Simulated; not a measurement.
System: rock-salt BaO. Method: r²SCAN (plane waves, PAW).

Settings: plane-wave cutoff 600 eV, 8×8×8 k mesh, finite displacements, scalar-relativistic PAW data made under PBE.

The cell has the measured lattice parameters. Conventional cell: a = 5.5400 Å, b = 5.5400 Å, c = 5.5400 Å, α = 90.00°, β = 90.00°, γ = 90.00°.

```yaml
crystal:
  lattice:
    - [0.00000, 2.77000, 2.77000]
    - [2.77000, 0.00000, 2.77000]
    - [2.77000, 2.77000, 0.00000]
  atoms:
    - { symbol: Ba, position: [0.00000, 0.00000, 0.00000] }
    - { symbol: O, position: [0.50000, 0.50000, 0.50000] }
```

Harmonic phonon frequencies (cm⁻¹; i marks an imaginary mode; at Γ without the LO shift):

| q point | frequencies |
|---|---|
| Γ | 0 0 0 104 104 104 |
| X | 80 80 126 129 129 188 |
| L | ___ |

Q: Some entries are withheld; supply them.

A: 
- L, frequencies: 60 60 160 216 216 387

With the long-range field the LO mode at Γ lies at 405 cm⁻¹.

Measured, for comparison: zone-centre TO phonon frequency 146 cm⁻¹, zone-centre LO phonon frequency 440 cm⁻¹ (temperature not stated, not corrected to a static lattice; as tabulated in Roshan et al. (2021), arXiv:2110.13857). Computed (rounded) less measured: zone-centre TO phonon frequency -29 %, zone-centre LO phonon frequency -8 %.

No imaginary mode appears at these points.

Note: the cell isn't this level's own, so it is under some stress, which shifts stiffness and frequencies.
